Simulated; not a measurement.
**Heat-confining layers**

Candidates compared on computed values. The layers that confine heat around a phase-change memory cell, and thermal barrier coatings, want the lowest attainable thermal conductivity.

The reference row is α-quartz SiO2. High-temperature limit of the Cahill–Pohl model. A layer 20 nm thick carries 2 GW/m².

### Data

Where the numbers come from: v_l, v_t, Young's modulus: r²SCAN, elastic tensor, Hill average; volume per atom: r²SCAN, relaxed cell; gap: r²SCAN.

Definitions used: κ_min = k_B n^(2/3)(v_l + 2v_t)/2.48 = 0.5567 (v_l + 2v_t)/V^(2/3); drop = flux × thickness/κ_min; relative value = κ_min/κ_min,ref.

| crystal | v_l (km/s) | v_t (km/s) | V (Å³/atom) | Young's modulus (GPa) | E_g (eV) | measured κ near 300 K (W/(m·K)) | κ_min (W/(m·K)) | temperature drop (K) | κ_min (relative) |
|---|---|---|---|---|---|---|---|---|---|
| α-quartz SiO2, reference | 6.07 | 4.09 | 12.62 | 95.7 | 6.60 | – | 1.464 | 27 | 1.00 |
| BaF2 (fluorite) | 4.41 | 2.29 | 19.81 | 67.4 | 7.41 | – | 0.684 | 58 | 0.47 |
| ZnF2 (rutile) | 5.82 | 2.76 | 11.53 | 102 | 4.28 | – | 1.237 | 32 | 0.84 |
| SrCl2 (fluorite) | 4.33 | 2.21 | 28.52 | 39.8 | 5.94 | 2.30 | 0.522 | 77 | 0.36 |
| KZnF3 (cubic perovskite) | 5.83 | 3.14 | 13.25 | 103 | 4.64 | – | 1.204 | 33 | 0.82 |
| CdF2 (fluorite) | 4.99 | 2.32 | 13.04 | 93.9 | 3.79 | 4.30 | 0.968 | 41 | 0.66 |

Spin–orbit coupling is left out unless named; it moves the gap of BaF2, SrCl2, CdF2 by under 0.05 eV.

### Worked example

Worked for SrCl2:

κ_min = 0.5567 × (4.33 + 2 × 2.21)/28.52^(2/3) = 0.522 W/(m·K); temperature drop: 2 GW/m² × 20 nm/0.522 = 77 K; relative κ_min: 0.522/1.464 = 0.36.

Worked for α-quartz SiO2:

- κ_min = 0.5567 × (6.07 + 2 × 4.09)/12.62^(2/3) = 1.464 W/(m·K)
- temperature drop: 2 GW/m² × 20 nm/1.464 = 27 K

### Result

By relative κ_min (lowest first): SrCl2 (0.36 ± 0.0079), BaF2 (0.47 ± 0.010), CdF2 (0.66 ± 0.015), KZnF3 (0.82 ± 0.018) ≈ ZnF2 (0.84 ± 0.019), α-quartz SiO2 (1.00 ± 0.022). The ± follows from allowances picked for this note (v_l 3 %, v_t 3 %, volume per atom 1 %), carried to first order and added in quadrature, each row's own inputs moving alone; ≈ joins neighbours closer than their two ± added in quadrature. 5 of the 5 others clearly beat the reference on this figure.

κ_min rises with Young's modulus in these rows (rank correlation 0.77 over 6 rows). The usual reason: stiff bonds mean fast sound. κ_min falls with volume per atom in these rows (rank correlation −0.89 over 6 rows). The usual reason: large atoms bring long, soft bonds and fewer oscillators per volume.

### Caveats

κ_min estimates the floor for disordered forms near or above the Debye temperature; it is no prediction for the crystal, which as a rule conducts more, and far more where bonds are stiff. Only crystals with gaps over 1.2 eV at this level were drawn, so that electrons carry little heat when undoped. Where several phases of a formula are at hand, those over 0.1 eV/atom above the lowest were not drawn (by r²SCAN where it compared them, else by the largest value; a layered or molecular lowest phase counts only with a dispersion term); other phases could lie lower still. Crystals of Pb, Bi, Tl or Hg, those whose gap spin–orbit coupling moves by over 0.3 eV, and those of Te, I or Sb with no such test at hand were not drawn. Rows were sampled with a lean to familiar crystals, related or not, whatever their agreement with measurement; tables with many equal figures were not kept. Limits of the draw: no hydrogen; for moduli and speeds, an anisotropy index under 2.5, no layered crystals; no unfamiliar magnets, and cubic perovskites only if shown or known to be stable. As a rule kept out of such tables: 4f compounds, open-shell compounds run without a Hubbard term, cells found unstable in the tests at hand, cells close to a higher symmetry, and runs set to a pressure or over 12 % in volume from the crystal's fullest run. A dash marks a value that is not given here.

A measured value of the kinds listed is shown where the reference table holds a checked lead value of that kind for the structure, not marked there as doubtful, approximate or recalled, whatever its agreement with ours; values from the Materials Project, the COD, web pages and sources after 2024 are not used, and direct gaps only where our runs find the gap direct. Sources of the measured entries: SrCl2 κ near 300 K (lattice; room temperature; 300 K), CdF2 κ near 300 K (lattice; room temperature; 300 K), as given in arXiv:1611.05481. Differences from them hold thermal and zero-point effects unless the basis says static lattice.
